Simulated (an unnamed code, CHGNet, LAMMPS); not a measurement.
# Wurtzite CdS, formation enthalpy

Reference value: -0.78 eV/atom (measured, 298 K, not corrected to a static lattice, sources range from -0.839 to -0.774; as tabulated in Zhang et al. (2018), doi:10.1038/s41524-018-0065-z).

| level (code) | value (eV/atom) |
|---|---|
| Stillinger–Weber CdTeZnSeHgS0.sw (LAMMPS) | -0.896 |
| CHGNet-r²SCAN (CHGNet) | (withheld) |
| LDA (unnamed code) | -0.635 |
| PBE (unnamed code) | -0.660 |
| PBEsol (unnamed code) | -0.637 |
| PBE-D3(BJ) (unnamed code) | -0.641 |
| PBE-D4 (unnamed code) | -0.656 |
| rVV10 (unnamed code) | -0.661 |

Question: Fill in the missing entries.

Answer: 
- CHGNet-r²SCAN (CHGNet), value (eV/atom): -0.772

Differences against the reference: Stillinger–Weber CdTeZnSeHgS0.sw -0.116 eV/atom, CHGNet-r²SCAN +0.008 eV/atom, LDA +0.145 eV/atom, PBE +0.120 eV/atom, PBEsol +0.143 eV/atom, PBE-D3(BJ) +0.139 eV/atom, PBE-D4 +0.124 eV/atom, rVV10 +0.119 eV/atom.

Leaving aside Stillinger–Weber CdTeZnSeHgS0.sw, which can be fitted to such values or carry a doubt: Closest of these to the reference: CHGNet-r²SCAN (+0.008 eV/atom). Farthest off: LDA (+0.145 eV/atom), PBEsol (+0.143 eV/atom), PBE-D3(BJ) (+0.139 eV/atom). Within 0.2 eV/atom: CHGNet-r²SCAN, LDA, PBE, PBEsol, PBE-D3(BJ), PBE-D4, rVV10.

The reference has no zero-point or thermal correction, while the calculations are for a static lattice, so the differences are not the levels' errors alone.  Stillinger–Weber CdTeZnSeHgS0.sw: the potential file covers more elements than this solid holds. Each level is taken at its own relaxed cell, except PBE-D4, which is taken at the PBE-D3(BJ) cell of CdS. The unnamed code's density-functional and Hartree–Fock values are scalar-relativistic unless marked +SOC, with PAW data made under PBE.

Empirical potentials (Stillinger–Weber CdTeZnSeHgS0.sw) are fitted to chosen data, which need not cover the solid at hand: agreement can be built in, and what lay outside the fit can be far off. Machine-learned potentials (CHGNet-r²SCAN) are trained on DFT data, which may include these solids.

Differences are worked out from the printed values.

The unnamed code is a program for electronic structure.
